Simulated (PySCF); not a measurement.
# revPBE/cc-pVDZ run of C2H4Cl2 (1,1-dichloroethane)

Aim: the energy change on altering one bond length of C2H4Cl2 (1,1-dichloroethane) at revPBE/cc-pVDZ, from 2 runs. Input form: a Python script.

Program for the calculation: PySCF 2.14.0.

1 further run of the same task is left out (set aside as unsound or not needed).

**The experiment to reproduce.**

NIST CCCBDB quotes, for the gas: dipole moment 2.06 D.

How close the calculation comes is told below.

## 1. Starting point

C2H4Cl2: 8 atoms, total charge 0, spin state singlet. As SMILES, `CC(Cl)Cl`. The shape is that of a PBE0-D4/def2-TZVP optimisation.

Bond lengths: C1–C2 1.504 Å, C2–Cl3 1.777 Å, C2–Cl4 1.777 Å, C1–H5 1.090 Å, C1–H6 1.091 Å, C1–H7 1.091 Å, C2–H8 1.087 Å. Some angles: C1–C2–Cl3 110.8°, C1–C2–Cl4 110.8°, Cl3–C2–Cl4 110.4°, C1–C2–H8 112.5°, Cl3–C2–H8 106.0°, Cl4–C2–H8 106.0°, C2–C1–H5 110.4°, C2–C1–H6 109.6°, C2–C1–H7 109.6°, H5–C1–H6 109.0°.

## 2. The energy at revPBE/cc-pVDZ

run.py

```python
from pyscf import gto, dft

mol = gto.M(
    atom='''
C      0.402549     1.508228    -0.004006
C     -0.351357    -1.219667     0.248990
Cl     2.093439    -3.242184    -0.852210
Cl    -3.207886    -1.828707    -1.409188
H      0.736181     1.980055    -1.981283
H     -1.101824     2.713344     0.729415
H      2.129967     1.851667     1.069075
H     -0.701051    -1.762718     2.199188
''',
    max_memory=1860,
    basis='cc-pvdz',
    unit='bohr',
    charge=0,
    verbose=3,
)

mf = dft.RKS(mol)
mf.xc = 'revpbe'
mf.grids.level = 5
mf.conv_tol = 1e-10
mf.kernel()
if not mf.converged:
    mf = mf.newton().run(mf.mo_coeff, mf.mo_occ)

e_tot = mf.e_tot
print(f'total energy: {e_tot:.8f} hartree')
```

Started as:

```console
$ OMP_NUM_THREADS=1 python run.py
```

The log of the run:

```text
converged SCF energy = -998.837972602372
total energy: -998.83797260 hartree
```

It took 18 s on 1 thread of Intel Xeon at 2.70GHz, shared host; peak memory 0.43 GiB.

## 3. The distorted shape at the same level

calc.py

```python
from pyscf import gto, dft

mol = gto.M(
    atom='''
C     -0.115714     1.405189    -0.325953
C     -0.869620    -1.322706    -0.072957
Cl     1.575176    -3.345223    -1.174157
Cl    -3.726149    -1.931746    -1.731135
H      0.217918     1.877016    -2.303230
H     -1.620087     2.610305     0.407468
H      2.129967     1.851667     1.069075
H     -1.219314    -1.865757     1.877241
''',
    unit='bohr',
    charge=0,
    max_memory=1860,
    verbose=4,
    basis='cc-pvdz',
    spin=0,
)

calc0 = dft.RKS(mol, xc='revpbe')
calc0.grids.level = 5
calc0.conv_tol = 1e-10
calc0.kernel()
if not calc0.converged:
    calc0 = calc0.newton().run(calc0.mo_coeff, calc0.mo_occ)

e_tot = calc0.e_tot
print('E(%s) = %.9f' % ('REVPBE', e_tot))
```

Started as:

```console
$ OMP_NUM_THREADS=1 python calc.py
```

The log of the run:

```text
PySCF version 2.14.0

[INPUT] num. atoms = 8
[INPUT] num. electrons = 50
[INPUT] charge = 0
[INPUT] spin (= nelec alpha-beta = 2S) = 0
[INPUT] symmetry False subgroup None
[INPUT] Mole.unit = bohr
[INPUT] Symbol           X                Y                Z      unit          X                Y                Z       unit  Magmom
[INPUT]  1 C     -0.061233211784   0.743593995835  -0.172486899431 AA   -0.115714000000   1.405189000000  -0.325953000000 Bohr   0.0
[INPUT]  2 C     -0.460183086160  -0.699945871947  -0.038607181777 AA   -0.869620000000  -1.322706000000  -0.072957000000 Bohr   0.0
[INPUT]  3 Cl     0.833547242388  -1.770215777045  -0.621337126442 AA    1.575176000000  -3.345223000000  -1.174157000000 Bohr   0.0
[INPUT]  4 Cl    -1.971793135292  -1.022235960486  -0.916077191026 AA   -3.726149000000  -1.931746000000  -1.731135000000 Bohr   0.0
[INPUT]  5 H      0.115317239449   0.993274091732  -1.218816827507 AA    0.217918000000   1.877016000000  -2.303230000000 Bohr   0.0
[INPUT]  6 H     -0.857313120108   1.381313919551   0.215622779779 AA   -1.620087000000   2.610305000000   0.407468000000 Bohr   0.0
[INPUT]  7 H      1.127129996412   0.979859978613   0.565730126764 AA    2.129967000000   1.851667000000   1.069075000000 Bohr   0.0
[INPUT]  8 H     -0.645233181756  -0.987316085514   0.993393156605 AA   -1.219314000000  -1.865757000000   1.877241000000 Bohr   0.0

nuclear repulsion = 208.578571739599
number of shells = 32
number of NR pGTOs = 162
number of NR cGTOs = 84
basis = cc-pvdz
ecp = {}

******** <class 'pyscf.dft.rks.RKS'> ********
method = RKS
initial guess = minao
damping factor = 0
level_shift factor = 0
DIIS = <class 'pyscf.scf.diis.CDIIS'>
diis_start_cycle = 1
diis_space = 8
diis_damp = 0
SCF conv_tol = 1e-10
SCF conv_tol_grad = None
SCF max_cycles = 50
direct_scf = True
direct_scf_tol = 1e-13
XC library pyscf.dft.libxc version 7.0.0
    S. Lehtola, C. Steigemann, M. J.T. Oliveira, and M. A.L. Marques.,  SoftwareX 7, 1–5 (2018)
XC functionals = revpbe
    Y. Zhang and W. Yang.,  Phys. Rev. Lett. 80, 890 (1998)
    J. P. Perdew, K. Burke, and M. Ernzerhof.,  Phys. Rev. Lett. 77, 3865 (1996)
    J. P. Perdew, K. Burke, and M. Ernzerhof.,  Phys. Rev. Lett. 78, 1396 (1997)
radial grids:
    Treutler-Ahlrichs [JCP 102, 346 (1995); DOI:10.1063/1.469408] (M4) radial grids

becke partition: Becke, JCP 88, 2547 (1988); DOI:10.1063/1.454033
pruning grids: <function nwchem_prune>
grids dens level: 5
symmetrized grids: False
atomic radii adjust function: <function treutler_atomic_radii_adjust>
small_rho_cutoff = 0
Set gradient conv threshold to 1e-05
Initial guess from minao.
tot grids = 266216
init E= -998.966468800325
  HOMO = -0.31301937873682  LUMO = -0.0521728985094714  gap/eV = 7.09799
cycle= 1 E= -998.772825388674  delta_E= 0.194  |g|= 0.338  |ddm|= 2.54
  HOMO = -0.222897935865979  LUMO = -0.0192874814181891  gap/eV = 5.54052
cycle= 2 E= -998.728260812687  delta_E= 0.0446  |g|= 0.536  |ddm|= 0.824
  HOMO = -0.250184983901169  LUMO = -0.0179662049167484  gap/eV = 6.31899
cycle= 3 E= -998.80414097466  delta_E= -0.0759  |g|= 0.0741  |ddm|= 0.494
  HOMO = -0.258776649329522  LUMO = -0.0283137857095528  gap/eV = 6.27121
cycle= 4 E= -998.805389903842  delta_E= -0.00125  |g|= 0.029  |ddm|= 0.087
  HOMO = -0.259032774389386  LUMO = -0.0268208014063194  gap/eV = 6.31881
cycle= 5 E= -998.805594387814  delta_E= -0.000204  |g|= 0.01  |ddm|= 0.0323
  HOMO = -0.258209871922492  LUMO = -0.026515105008504  gap/eV = 6.30474
cycle= 6 E= -998.805621991506  delta_E= -2.76e-05  |g|= 0.00138  |ddm|= 0.0111
  HOMO = -0.258355312820733  LUMO = -0.0265599510372576  gap/eV = 6.30747
cycle= 7 E= -998.805622548731  delta_E= -5.57e-07  |g|= 0.00029  |ddm|= 0.00172
  HOMO = -0.258358422397208  LUMO = -0.0265746974133347  gap/eV = 6.30716
cycle= 8 E= -998.805622572477  delta_E= -2.37e-08  |g|= 7.62e-05  |ddm|= 0.000448
  HOMO = -0.258357083128675  LUMO = -0.026571622066772  gap/eV = 6.30720
cycle= 9 E= -998.805622574055  delta_E= -1.58e-09  |g|= 3.05e-05  |ddm|= 0.000132
  HOMO = -0.25835721866347  LUMO = -0.0265730405359719  gap/eV = 6.30717
cycle= 10 E= -998.805622574337  delta_E= -2.83e-10  |g|= 4.91e-06  |ddm|= 4.24e-05
  HOMO = -0.258357189700899  LUMO = -0.0265728074888303  gap/eV = 6.30717
cycle= 11 E= -998.805622574343  delta_E= -5.68e-12  |g|= 1.58e-06  |ddm|= 6.51e-06
  HOMO = -0.258357152152791  LUMO = -0.026572900773413  gap/eV = 6.30717
Extra cycle  E= -998.805622574345  delta_E= -2.27e-12  |g|= 2.04e-06  |ddm|= 3.3e-06
converged SCF energy = -998.805622574345
E(REVPBE) = -998.805622574
```

Wall time 22 s (1 thread of Intel Xeon at 2.70GHz, shared host); peak memory 0.43 GiB.

## 4. Summary of results

At revPBE/cc-pVDZ:

| quantity | value |
| --- | --- |
| first shape: total energy | -998.83797 Eh |
| first shape: dipole moment | 1.99 D |
| first shape: HOMO energy | -7.02 eV |
| first shape: LUMO energy | -0.65 eV |
| first shape: HOMO–LUMO gap | 6.37 eV |
| distorted shape: total energy | -998.80562 Eh |
| distorted shape: dipole moment | 1.81 D |
| distorted shape: HOMO energy | -7.03 eV |
| distorted shape: LUMO energy | -0.72 eV |
| distorted shape: HOMO–LUMO gap | 6.31 eV |
| energy change with the C1–H7 bond stretched from 1.091 to 1.419 Å | 0.880 eV |

With the C1–H7 bond stretched from 1.091 to 1.419 Å the energy rises by 0.88 eV (20.3 kcal/mol). The first shape isn't relaxed at this level, so the change isn't measured from a minimum. The measured dipole moment is 2.06 D (NIST CCCBDB); the computed value is 0.07 D (4 %) too low. Mulliken charges (distorted shape) run from -0.17 on C2 to +0.11 on H8.
